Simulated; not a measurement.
# NH₃+ (doublet): correlated methods under varied settings at a displaced geometry (v2)

Aim: run NH₃+ (doublet) at one geometry under a spread of methods and options, and see what each costs and gives.

Program: an electronic-structure code, Gaussian basis. Level of theory: the settings change from run to run. These are calculated values, not measurements.

11 further runs of the same task are left out: 2 that didn't finish, 9 set aside as unsound or not needed.

### Step 1. The system

The geometry is a PBE0/def2-TZVP stationary point (not a proven minimum) with its atoms shifted at random (size 0.100 Å).

4 atoms, charge 1, spin multiplicity 2.

Atoms are counted from 1 here; the program's logs count them from 0.

Bond lengths: N1–H2 0.860 Å, N1–H3 1.052 Å, N1–H4 1.097 Å. Angles: H2–N1–H3 124.1°, H2–N1–H4 118.9°, H3–N1–H4 117.0°.

### Step 2. CCSDT(Q) on ROHF/STO-3G

File in.yaml:

```yaml
crystal:
  periodic: [false, false, false]
  atoms:
    - {symbol: N, position_ang: [0.015286, 0.005622, -0.002168]}
    - {symbol: H, position_ang: [0.874433, 0.027751, 0.009356]}
    - {symbol: H, position_ang: [-0.596891, 0.861518, -0.001517]}
    - {symbol: H, position_ang: [-0.489957, -0.967398, 0.022291]}
basis:
  gaussian: {orbitals: STO-3G, point_charges: [{charge: -1.00, position_ang: [5.655, -0.007, -0.172]}]}
total_charge: 1
magnetization: {spin_polarized: false, initial_magnetization: 1}
correlation: {method: ccsdt_q, electrons: all}
scf: {lower_state_search: full}
```

Command:

```sh
dft run in.yaml --threads 1 --pin off --events-out ev --progress --plain --max-ram 2393MiB
```

What it wrote:

```text
Functional definition: HF
  name "HF"
  cite "Fock, Z. Phys. 61, 126 (1930) doi:10.1007/BF01340294"
  parent pbe
  exchange = exact_x
  correlation = 0
108 factors; integrals over basis functions are off by at most 2.1e-8 eV
mean field evaluation 1: about -1503.0188 eV, gradient 7.2e0 eV
mean field evaluation 2: about -1503.0260 eV, gradient 7.2e0 eV
mean field evaluation 4: about -1503.1726 eV, gradient 1.0e-1 eV
mean field evaluation 8: about -1503.1725 eV, gradient 1.4e-5 eV
mean field evaluation 16: about -1438.6593 eV, gradient 3.2e1 eV
mean field evaluation 32: about -1503.1640 eV, gradient 3.2e-2 eV
mean field -1503.17251582 eV, -55.2405710694 hartree, gradient 2.8e-6 eV, S^2 0.750000; 3 other end points of the search recorded, 0 dependent functions left out
reference -1503.17251582 eV, -55.2405710694 hartree; 5, 4 occupied and 3, 4 virtual orbitals, 108 factors
second order -1.06144662 eV of doubles, -0.05186120 eV of singles
cycle   1  -1.41873599 eV  change   -3.0e-1 eV  update   4.1e-2
cycle   2  -1.59180535 eV  change   -1.7e-1 eV  update   1.8e-2
cycle   3  -1.60528708 eV  change   -1.3e-2 eV  update   5.1e-3
cycle   4  -1.60837774 eV  change   -3.1e-3 eV  update   1.7e-3
cycle   5  -1.60822309 eV  change    1.5e-4 eV  update   4.6e-4
cycle   6  -1.60858319 eV  change   -3.6e-4 eV  update   1.3e-4
cycle   7  -1.60854572 eV  change    3.7e-5 eV  update   2.8e-5
cycle   8  -1.60855326 eV  change   -7.5e-6 eV  update   9.2e-6
cycle   9  -1.60855439 eV  change   -1.1e-6 eV  update   3.4e-6
cycle  10  -1.60855307 eV  change    1.3e-6 eV  update   8.2e-7
cycle  11  -1.60855269 eV  change    3.8e-7 eV  update   3.8e-7
perturbative correction 0.00005484 eV, 0.0000020152 hartree
Total energy: -1504.78101368 eV, -55.2996822754 hartree
```

It took 0.48 s on 1 thread of Intel Xeon Platinum 8259CL at 2.50GHz, shared host.

From the report: correlation -1.6085 eV; T1 0.014; largest double amplitude 0.07.

### Step 3. CISD/6-31G*

File in.yaml:

```yaml
crystal:
  periodic: [false, false, false]
  atoms:
    - {symbol: N, position_ang: [0.015286, 0.005622, -0.002168]}
    - {symbol: H, position_ang: [0.874433, 0.027751, 0.009356]}
    - {symbol: H, position_ang: [-0.596891, 0.861518, -0.001517]}
    - {symbol: H, position_ang: [-0.489957, -0.967398, 0.022291]}
basis:
  gaussian: {orbitals: "6-31G*"}
total_charge: 1
magnetization: {spin_polarized: false, initial_magnetization: 1}
correlation: {active_space: {ras: {orbitals: [3, 1, 16], electrons: 7, max_holes: 2, max_particles: 2}, fixed_orbitals: true}}
output: {forces: true}
```

Same command.

What it wrote, shortened:

```text
Functional definition: HF
  name "HF"
  cite "Fock, Z. Phys. 61, 126 (1930) doi:10.1007/BF01340294"
  parent pbe
[...]
232 factors; integrals over basis functions are off by at most 7.9e-4 eV
[...]
mean field -1519.27781971 eV, -55.8324300708 hartree, gradient 1.6e-6 eV, S^2 0.750000; 0 other end points of the search recorded, 0 dependent functions left out
reference -1519.27781971 eV, -55.8324300708 hartree; 5, 4 occupied and 16, 17 virtual orbitals, 232 factors
state -1523.34439248 eV, -55.9818738638 hartree
[...]
Total energy: -1523.34439248 eV, -55.9818738638 hartree
Atom 0 at     0.015286     0.005622    -0.002168 Å, force   -14.789710    -2.030901    -0.019596 eV/Å
Atom 1 at     0.874433     0.027751     0.009356 Å, force    12.792156     0.612560     0.133976 eV/Å
Atom 2 at    -0.596891     0.861518    -0.001517 Å, force     0.845017    -0.703335    -0.030490 eV/Å
Atom 3 at    -0.489957    -0.967398     0.022291 Å, force     1.152537     2.121677    -0.083890 eV/Å
Dipole moment:    -0.085012    -0.025080     0.009030 e Å
```

Run time: 0.42 s. Hardware: 1 thread of Intel Xeon Platinum 8259CL at 2.50GHz, shared host.

From the report: 6,356 determinants.

### Step 4. CCSDT(Q)/B on UHF/6-31G

File in.yaml:

```yaml
crystal:
  periodic: [false, false, false]
  atoms:
    - {symbol: N, position_ang: [0.015286, 0.005622, -0.002168]}
    - {symbol: H, position_ang: [0.874433, 0.027751, 0.009356]}
    - {symbol: H, position_ang: [-0.596891, 0.861518, -0.001517]}
    - {symbol: H, position_ang: [-0.489957, -0.967398, 0.022291]}
basis:
  gaussian: {orbitals: 6-31G}
total_charge: 1
magnetization: {spin_polarized: true, initial_magnetization: 1}
correlation: {method: ccsdt_q_b, electrons: all, diis_vectors: 1}
scf: {lower_state_search: off}
```

Same command.

What it wrote, shortened:

```text
Functional definition: HF
  name "HF"
  cite "Fock, Z. Phys. 61, 126 (1930) doi:10.1007/BF01340294"
  parent pbe
[...]
335 factors; integrals over basis functions are off by at most 2.3e-7 eV
[...]
mean field -1519.05548382 eV, -55.8242593777 hartree, gradient 7.9e-7 eV, S^2 0.760278; 0 other end points of the search recorded, 0 dependent functions left out
reference -1519.05548382 eV, -55.8242593777 hartree; 5, 4 occupied and 10, 11 virtual orbitals, 335 factors
second order -2.33628884 eV of doubles, -0.00000000 eV of singles
cycle   1  -2.62619710 eV  change   -2.9e-1 eV  update   3.7e-2
[...]
cycle  16  -2.80412166 eV  change   -4.9e-7 eV  update   4.3e-7
perturbative correction -0.00392729 eV, -0.0001443253 hartree
Total energy: -1521.86353277 eV, -55.9274532732 hartree
Checks for a lower state left out: stability, starts, cluster_reference, orbital_swaps, neighbouring_geometries, increment
```

Wall time 1 s (1 thread of Intel Xeon Platinum 8259CL at 2.50GHz, shared host).

From the report: ⟨S²⟩ of the determinant 0.760 (pure doublet: 0.75); correlation -2.8080 eV; T1 0.006; largest double amplitude 0.04.

### Step 5. CCSDT(Q)/B/def2-mTZVP

File in.yaml:

```yaml
crystal:
  periodic: [false, false, false]
  atoms:
    - {symbol: N, position_ang: [0.015286, 0.005622, -0.002168]}
    - {symbol: H, position_ang: [0.874433, 0.027751, 0.009356]}
    - {symbol: H, position_ang: [-0.596891, 0.861518, -0.001517]}
    - {symbol: H, position_ang: [-0.489957, -0.967398, 0.022291]}
basis:
  gaussian: {orbitals: def2-mTZVP}
total_charge: 1
magnetization: {spin_polarized: false, initial_magnetization: 1}
hamiltonian: {xc: {name: B3LYP}}
correlation: {method: ccsdt_q_b, electrons: outside_noble_gas}
accuracy: high
output: {forces: true}
```

Launched as before.

What it wrote, shortened:

```text
Functional definition: B3LYP
  name "B3LYP"
  cite "Stephens, Devlin, Chabalowski & Frisch, J. Phys. Chem. 98, 11623 (1994) doi:10.1021/j100096a001"
  cite "Becke, Phys. Rev. A 38, 3098 (1988) doi:10.1103/PhysRevA.38.3098"
  cite "Lee, Yang & Parr, Phys. Rev. B 37, 785 (1988) doi:10.1103/PhysRevB.37.785"
  cite "Vosko, Wilk & Nusair, Can. J. Phys. 58, 1200 (1980) doi:10.1139/p80-159"
[...]
496 factors; integrals over basis functions are off by at most 7.9e-9 eV
[...]
mean field -1528.39904021 eV, -56.1676287417 hartree, gradient 1.3e-8 eV, S^2 0.750000; 0 other end points of the search recorded, 0 dependent functions left out
1 core orbitals not correlated: weight in the atoms' cores, before any rotation towards them, 1.000 or more for the frozen orbitals, at most 0.000 for the correlated occupied ones
reference -1519.74360854 eV, -55.8495474948 hartree; 4, 3 occupied and 23, 24 virtual orbitals, 496 factors
second order -3.86973588 eV of doubles, -0.19702819 eV of singles
cycle   1  -4.37182166 eV  change   -3.1e-1 eV  update   3.8e-2
[...]
cycle  22  -4.58427656 eV  change   4.7e-10 eV  update  3.3e-10
perturbative correction -0.00375035 eV, -0.0001378227 hartree
[...]
Total energy: -1524.33163545 eV, -56.0181543736 hartree
Atom 0 at     0.015286     0.005622    -0.002168 Å, force   -14.244348    -1.967022    -0.020735 eV/Å
Atom 1 at     0.874433     0.027751     0.009356 Å, force    12.392012     0.592354     0.129804 eV/Å
Atom 2 at    -0.596891     0.861518    -0.001517 Å, force     0.771245    -0.636165    -0.029200 eV/Å
Atom 3 at    -0.489957    -0.967398     0.022291 Å, force     1.081090     2.010832    -0.079870 eV/Å
Dipole moment:    -0.074711    -0.022437     0.008648 e Å
```

It took 36 s on 1 thread of Intel Xeon Platinum 8259CL at 2.50GHz, shared host; peak memory 0.51 GiB.

From the report: correlation -4.5880 eV; T1 0.015; largest double amplitude 0.03. The orbitals are Kohn-Sham ones, so correlation energy and T1 don't compare with those on Hartree-Fock orbitals.

### Step 6. CCSDT on UHF/6-31++G**

File in.yaml:

```yaml
crystal:
  periodic: [false, false, false]
  atoms:
    - {symbol: N, position_ang: [0.015286, 0.005622, -0.002168]}
    - {symbol: H, position_ang: [0.874433, 0.027751, 0.009356]}
    - {symbol: H, position_ang: [-0.596891, 0.861518, -0.001517]}
    - {symbol: H, position_ang: [-0.489957, -0.967398, 0.022291]}
basis:
  gaussian: {orbitals: "6-31++G**"}
total_charge: 1
magnetization: {spin_polarized: true, initial_magnetization: 1}
correlation: {method: ccsdt, electrons: outside_noble_gas}
output: {forces: true}
```

Same command.

What it wrote, shortened:

```text
Functional definition: HF
  name "HF"
  cite "Fock, Z. Phys. 61, 126 (1930) doi:10.1007/BF01340294"
  parent pbe
[...]
622 factors; integrals over basis functions are off by at most 2.4e-7 eV
[...]
mean field -1519.75517447 eV, -55.8499725349 hartree, gradient 2.5e-6 eV, S^2 0.760611; 1 other end points of the search recorded, 0 dependent functions left out
1 core orbitals not correlated: weight in the atoms' cores, before any rotation towards them, 1.000 or more for the frozen orbitals, at most 0.000 for the correlated occupied ones
reference -1519.75517447 eV, -55.8499725349 hartree; 4, 3 occupied and 32, 33 virtual orbitals, 622 factors
second order -3.90581225 eV of doubles, -0.00000000 eV of singles
cycle   1  -4.30596477 eV  change   -4.0e-1 eV  update   3.8e-2
[...]
cycle  13  -4.52241876 eV  change    2.0e-8 eV  update   4.0e-7
[...]
Total energy: -1524.27759324 eV, -56.0161683590 hartree
Atom 0 at     0.015286     0.005622    -0.002168 Å, force   -14.668572    -2.017710    -0.015246 eV/Å
Atom 1 at     0.874433     0.027751     0.009356 Å, force    12.580538     0.605574     0.131268 eV/Å
Atom 2 at    -0.596891     0.861518    -0.001517 Å, force     0.899282    -0.791151    -0.030314 eV/Å
Atom 3 at    -0.489957    -0.967398     0.022291 Å, force     1.188752     2.203287    -0.085707 eV/Å
Dipole moment:    -0.080288    -0.023626     0.008440 e Å
```

It took 28 s on 1 thread of Intel Xeon Platinum 8259CL at 2.50GHz, shared host; peak memory 0.45 GiB.

From the report: ⟨S²⟩ of the determinant 0.761 (pure doublet: 0.75); correlation -4.5224 eV; T1 0.007; largest double amplitude 0.03.

### Step 7. The runs in one table

```csv
level,correlated,functions,energy (eV),time
CCSDT(Q) on ROHF/STO-3G (beside a point charge),all,8,-1504.7810,0.48 s
CISD/6-31G*,valence,21,-1523.3444,0.42 s
CCSDT(Q)/B on UHF/6-31G,all,15,-1521.8635,1 s
CCSDT(Q)/B/def2-mTZVP (on B3LYP orbitals),outside noble gas,28,-1524.3316,36 s
CCSDT on UHF/6-31++G**,outside noble gas,37,-1524.2776,28 s
```

### Step 8. What came out

| quantity | value |
| --- | --- |
| runs | 5 |
| quickest | CISD/6-31G*, 0.42 s |
| slowest | CCSDT(Q)/B/def2-mTZVP (on B3LYP orbitals), 36 s |

**Reading.** Total energies in different bases, with other cores or another treatment of relativity can't be set against each other. CCSDT(Q)/B/def2-mTZVP (on B3LYP orbitals) took 86 times as long as CISD/6-31G*; the jobs differ in more than the method.
